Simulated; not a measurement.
**OF+ (singlet): correlated methods under varied settings at distance O1–F2 = 1.208 Å**

What do other methods and options give for OF+ (singlet) at this geometry, and how long do they take?

Method: the settings change from run to run; program: unnamed code, Gaussian basis.

34 further runs of the same task are left out: 6 for a known fault of the program, 25 that didn't finish, 3 set aside as unsound or not needed. Runs told in other sessions of the task aren't counted.

## (1) What is computed

The geometry derives from a PBE0/def2-TZVP stationary point (not a proven minimum). One bond is set to the value named and the two fragments are kept rigid.

2 atoms, charge 1, spin multiplicity 1.

Atoms are counted from 1 here; the program's logs count them from 0.

Bond lengths: O1–F2 1.208 Å.

## (2) CCSD(T) on UHF/6-31++G**

File in.yaml:

```yaml
crystal:
  periodic: [false, false, false]
  atoms:
    - {symbol: O, position_ang: [0.000000, 0.000000, 0.000000]}
    - {symbol: F, position_ang: [0.000000, 0.000000, 1.208300]}
basis:
  gaussian: {orbitals: "6-31++G**"}
total_charge: 1
magnetization: {spin_polarized: true, initial_magnetization: 0}
correlation: {method: ccsd_t, electrons: all}
scf: {omitted_lower_state_checks: [cluster_reference]}
output: {forces: true}
```

The run is started by

```sh
> dft run in.yaml --threads 1 --pin off --events-out ev --progress --plain --max-ram 2393MiB
```

The log of the run:

```text
Functional definition: HF
  name "HF"
  cite "Fock, Z. Phys. 61, 126 (1930) doi:10.1007/BF01340294"
  parent pbe
  exchange = exact_x
  correlation = 0
these checks for a lower state are left out or cut short: cluster_reference
319 factors; integrals over basis functions are off by at most 8.9e-4 eV
mean field evaluation 1: about -4721.6461 eV, gradient 2.2e1 eV
mean field evaluation 2: about -4721.6521 eV, gradient 2.2e1 eV
mean field evaluation 4: about -4723.0562 eV, gradient 2.3e0 eV
mean field evaluation 8: about -4723.1017 eV, gradient 7.0e-2 eV
mean field evaluation 16: about -4723.0578 eV, gradient 2.3e0 eV
mean field evaluation 32: about -4723.1159 eV, gradient 8.7e-1 eV
mean field evaluation 64: about -4723.2037 eV, gradient 1.6e-3 eV
mean field evaluation 96: about -4716.6633 eV, gradient 3.9e1 eV
mean field evaluation 128: about -4725.0697 eV, gradient 2.1e0 eV
mean field -4725.20238539 eV, -173.6479848058 hartree, gradient 2.2e-6 eV, S^2 1.012079; 12 other end points of the search recorded, 0 dependent functions left out
reference -4725.20238539 eV, -173.6479848058 hartree; 8, 8 occupied and 30, 30 virtual orbitals, 319 factors
second order -8.55812959 eV of doubles, -0.00000000 eV of singles
cycle   1  -8.35752682 eV  change    2.0e-1 eV  update   1.3e-1
cycle   2  -8.84051753 eV  change   -4.8e-1 eV  update   4.7e-2
cycle   3  -9.08192998 eV  change   -2.4e-1 eV  update   4.1e-2
cycle   4  -9.09181170 eV  change   -9.9e-3 eV  update   1.6e-2
cycle   5  -9.10986088 eV  change   -1.8e-2 eV  update   1.0e-2
cycle   6  -9.13694540 eV  change   -2.7e-2 eV  update   7.9e-3
cycle   7  -9.15990956 eV  change   -2.3e-2 eV  update   4.5e-3
cycle   8  -9.16645447 eV  change   -6.5e-3 eV  update   1.3e-3
cycle   9  -9.16698221 eV  change   -5.3e-4 eV  update   5.5e-4
cycle  10  -9.16766719 eV  change   -6.8e-4 eV  update   2.7e-4
cycle  11  -9.16789162 eV  change   -2.2e-4 eV  update   1.1e-4
cycle  12  -9.16785684 eV  change    3.5e-5 eV  update   4.2e-5
cycle  13  -9.16789013 eV  change   -3.3e-5 eV  update   1.9e-5
cycle  14  -9.16784426 eV  change    4.6e-5 eV  update   8.2e-6
cycle  15  -9.16784550 eV  change   -1.2e-6 eV  update   2.8e-6
cycle  16  -9.16784822 eV  change   -2.7e-6 eV  update   1.1e-6
perturbative correction -0.42950806 eV, -0.0157841299 hartree
WARN: the results are in doubt because among natural orbitals full CI differs from the method by +1.250 eV
the calculation of the forces begins
Total energy: -4734.79974167 eV, -174.0006811437 hartree
Atom 0 at     0.000000     0.000000     0.000000 Å, force    -0.000000    -0.000000    -3.885687 eV/Å
Atom 1 at     0.000000     0.000000     1.208300 Å, force    -0.000000    -0.000000     3.885687 eV/Å
Dipole moment:     0.000000     0.000000    -0.137228 e Å
In doubt: among natural orbitals full CI differs from the method by +1.250 eV
Checks for a lower state left out: cluster_reference
```

Run time: 4.7 s. Hardware: 1 thread of Arm Neoverse V1, shared host.

From the report: ⟨S²⟩ of the determinant 1.012 (pure singlet: 0.00); correlation -9.5974 eV; T1 0.037; largest double amplitude 0.16. The determinant of CCSD(T) (⟨S²⟩ 1.01) is far from a pure spin state, so its energy mixes those of several spin states; high orders of coupled cluster remove much of that, low ones don't. The program marks this result as in doubt; its last lines say why.

## (3) BCCD/STO-3G

File in.yaml:

```yaml
crystal:
  periodic: [false, false, false]
  atoms:
    - {symbol: O, position_ang: [0.000000, 0.000000, 0.000000]}
    - {symbol: F, position_ang: [0.000000, 0.000000, 1.208300]}
basis:
  gaussian: {orbitals: STO-3G}
total_charge: 1
magnetization: {spin_polarized: true, initial_magnetization: 0}
hamiltonian: {xc: {name: PBE}}
correlation: {method: bccd, electrons: all}
```

The command is unchanged.

The log of the run:

```text
Functional definition: PBE
  name "PBE"
  cite "Perdew, Burke & Ernzerhof, Phys. Rev. Lett. 77, 3865 (1996) doi:10.1103/PhysRevLett.77.3865"
  parent pbe
  parameter kappa = 0.804
  parameter beta = 0.06672455060314922
  exchange = pbe_x(kappa = kappa, mu = beta*pi^2/3)
  correlation = pbe_c(beta = beta)
141 factors; integrals over basis functions are off by at most 6.2e-6 eV
mean field evaluation 1: about -4675.8812 eV, gradient 6.3e0 eV
mean field evaluation 2: about -4675.8381 eV, gradient 6.4e0 eV
mean field evaluation 4: about -4676.1295 eV, gradient 1.4e0 eV
mean field evaluation 8: about -4676.1295 eV, gradient 1.4e0 eV
mean field evaluation 16: about -4677.4554 eV, gradient 1.9e0 eV
mean field evaluation 32: about -4676.1371 eV, gradient 2.0e0 eV
mean field evaluation 64: about -4677.7502 eV, gradient 6.1e-6 eV
mean field -4677.75019792 eV, -171.9041490806 hartree, gradient 6.1e-6 eV, S^2 1.000000; 7 other end points of the search recorded, 0 dependent functions left out
reference -4663.35730212 eV, -171.3752199157 hartree; 8, 8 occupied and 2, 2 virtual orbitals, 141 factors
second order -3.18067366 eV of doubles, -0.32667423 eV of singles
cycle   1  -3.04664684 eV  change    4.1e-1 eV  update   1.3e-1
cycle   2  -3.32903415 eV  change   -2.8e-1 eV  update   5.7e-2
cycle   3  -3.38455707 eV  change   -5.6e-2 eV  update   2.2e-2
cycle   4  -3.43150676 eV  change   -4.7e-2 eV  update   1.7e-2
cycle   5  -3.48647675 eV  change   -5.5e-2 eV  update   1.4e-2
cycle   6  -3.59166201 eV  change   -1.1e-1 eV  update   1.2e-2
cycle   7  -3.63844777 eV  change   -4.7e-2 eV  update   4.7e-3
cycle   8  -3.64677532 eV  change   -8.3e-3 eV  update   1.5e-3
cycle   9  -3.64618604 eV  change    5.9e-4 eV  update   3.6e-4
cycle  10  -3.64640243 eV  change   -2.2e-4 eV  update   6.0e-5
cycle  11  -3.64632002 eV  change    8.2e-5 eV  update   2.2e-5
cycle  12  -3.64638009 eV  change   -6.0e-5 eV  update   8.7e-6
cycle  13  -3.64634061 eV  change    3.9e-5 eV  update   3.1e-6
cycle  14  -3.64635758 eV  change   -1.7e-5 eV  update   1.8e-6
cycle  15  -3.64635342 eV  change    4.2e-6 eV  update   6.5e-7
WARN: the results are in doubt because among natural orbitals full CI differs from the method by +0.739 eV
Total energy: -4667.00365554 eV, -171.5092209324 hartree
In doubt: among natural orbitals full CI differs from the method by +0.739 eV
```

Wall time 1.1 s (1 thread of Arm Neoverse V1, shared host).

From the report: ⟨S²⟩ of the determinant 1.000 (pure singlet: 0.00); correlation -3.6464 eV; largest double amplitude 0.44. The determinant of BCCD (⟨S²⟩ 1.00) is far from a pure spin state, so its energy mixes those of several spin states; that is harmless only where they are near-degenerate. The program marks this result as in doubt; its last lines say why.

## (4) CASSCF(8,4)/6-31G

File in.yaml:

```yaml
crystal:
  periodic: [false, false, false]
  atoms:
    - {symbol: O, position_ang: [0.000000, 0.000000, 0.000000]}
    - {symbol: F, position_ang: [0.000000, 0.000000, 1.208300]}
basis:
  gaussian: {orbitals: 6-31G}
total_charge: 1
correlation: {active_space: {window: {electrons: 8, orbitals: 4}}}
accuracy: high
output: {forces: true}
```

The command is unchanged.

The log of the run:

```text
Functional definition: HF
  name "HF"
  cite "Fock, Z. Phys. 61, 126 (1930) doi:10.1007/BF01340294"
  parent pbe
  exchange = exact_x
  correlation = 0
290 factors; integrals over basis functions are off by at most 5.2e-9 eV
mean field evaluation 1: about -4719.5299 eV, gradient 2.7e1 eV
mean field evaluation 2: about -4719.5436 eV, gradient 2.7e1 eV
mean field evaluation 4: about -4720.8241 eV, gradient 2.8e0 eV
mean field evaluation 8: about -4720.8677 eV, gradient 1.7e-1 eV
mean field evaluation 16: about -4720.8679 eV, gradient 2.0e-8 eV
mean field evaluation 32: about -4720.8974 eV, gradient 8.0e-1 eV
mean field -4720.86786027 eV, -173.4886939459 hartree, gradient 2.0e-8 eV, S^2 0.000000; 2 other end points of the search recorded, 0 dependent functions left out
reference -4720.86786027 eV, -173.4886939459 hartree; 8, 8 occupied and 10, 10 virtual orbitals, 290 factors
state -4720.86786027 eV, -173.4886939459 hartree
the calculation of the forces begins
Total energy: -4720.86786027 eV, -173.4886939459 hartree
Atom 0 at     0.000000     0.000000     0.000000 Å, force     0.000000    -0.000000    -2.369621 eV/Å
Atom 1 at     0.000000     0.000000     1.208300 Å, force    -0.000000     0.000000     2.369621 eV/Å
Dipole moment:    -0.000000     0.000000    -0.242780 e Å
```

It took 0.27 s on 1 thread of Arm Neoverse V1, shared host.

From the report: 1 determinant; active occupations 2.00, 2.00, 2.00, 2.00. With so small a space the active step adds no correlation: the energy is the mean field's.

## (5) FCI states/STO-3G

File in.yaml:

```yaml
crystal:
  periodic: [false, false, false]
  atoms:
    - {symbol: O, position_ang: [0.000000, 0.000000, 0.000000]}
    - {symbol: F, position_ang: [0.000000, 0.000000, 1.208300]}
basis:
  gaussian: {orbitals: STO-3G}
total_charge: 1
correlation: {active_space: {window: {electrons: 12, orbitals: 8}, states: [{multiplicity: 1, weights: [1, 1, 1, 1, 1]}], fixed_orbitals: true}}
```

The command is unchanged.

The log of the run:

```text
Functional definition: HF
  name "HF"
  cite "Fock, Z. Phys. 61, 126 (1930) doi:10.1007/BF01340294"
  parent pbe
  exchange = exact_x
  correlation = 0
149 factors; integrals over basis functions are off by at most 5.0e-8 eV
mean field evaluation 1: about -4661.1522 eV, gradient 1.6e1 eV
mean field evaluation 2: about -4661.2420 eV, gradient 1.6e1 eV
mean field evaluation 4: about -4661.9726 eV, gradient 1.8e0 eV
mean field evaluation 8: about -4661.9951 eV, gradient 2.8e-2 eV
mean field evaluation 16: about -4661.9951 eV, gradient 7.9e-2 eV
mean field -4661.99510789 eV, -171.3251602010 hartree, gradient 1.7e-6 eV, S^2 0.000000; 2 other end points of the search recorded, 0 dependent functions left out
reference -4661.99510789 eV, -171.3251602010 hartree; 8, 8 occupied and 2, 2 virtual orbitals, 149 factors
state -4666.23938715 eV, -171.4811345870 hartree
state -4666.23938715 eV, -171.4811345870 hartree
state -4665.57628554 eV, -171.4567660524 hartree
state -4661.21779027 eV, -171.2965943056 hartree
state -4658.10169229 eV, -171.1820798170 hartree
Total energy: -4663.47490848 eV, -171.3795418698 hartree
```

Wall time 0.09 s (1 thread of Arm Neoverse V1, shared host).

## (6) CISDT/6-31G

File in.yaml:

```yaml
crystal:
  periodic: [false, false, false]
  atoms:
    - {symbol: O, position_ang: [0.000000, 0.000000, 0.000000]}
    - {symbol: F, position_ang: [0.000000, 0.000000, 1.208300]}
basis:
  gaussian: {orbitals: 6-31G, fitting: {mean_field: def2-universal-jkfit}, point_charges: [{charge: 1.00, position_ang: [3.586, -0.178, -0.668]}]}
total_charge: 1
correlation: {active_space: {ras: {orbitals: [8, 0, 10], electrons: 16, max_holes: 3, max_particles: 3}, fixed_orbitals: true}}
accuracy: high
```

The command is unchanged.

The log of the run:

```text
Functional definition: HF
  name "HF"
  cite "Fock, Z. Phys. 61, 126 (1930) doi:10.1007/BF01340294"
  parent pbe
  exchange = exact_x
  correlation = 0
154 factors; integrals over basis functions are off by at most 3.9e-3 eV
mean field evaluation 1: about -4715.8929 eV, gradient 2.6e1 eV
mean field evaluation 2: about -4715.9683 eV, gradient 2.7e1 eV
mean field evaluation 4: about -4717.0913 eV, gradient 1.1e0 eV
mean field evaluation 8: about -4717.1069 eV, gradient 1.8e-5 eV
mean field evaluation 16: about -4717.0542 eV, gradient 6.4e-1 eV
mean field evaluation 32: about -4717.1023 eV, gradient 1.1e0 eV
mean field -4717.10687316 eV, -173.3504802189 hartree, gradient 9.3e-9 eV, S^2 0.000000; 5 other end points of the search recorded, 0 dependent functions left out
reference -4717.10687316 eV, -173.3504802189 hartree; 8, 8 occupied and 10, 10 virtual orbitals, 154 factors
state -4724.44308978 eV, -173.6200812070 hartree
Total energy: -4724.44308978 eV, -173.6200812070 hartree
```

Run time: 3.2 s. Hardware: 1 thread of Arm Neoverse V1, shared host.

From the report: 224,121 determinants.

(Part 1 of 2 ends here.)
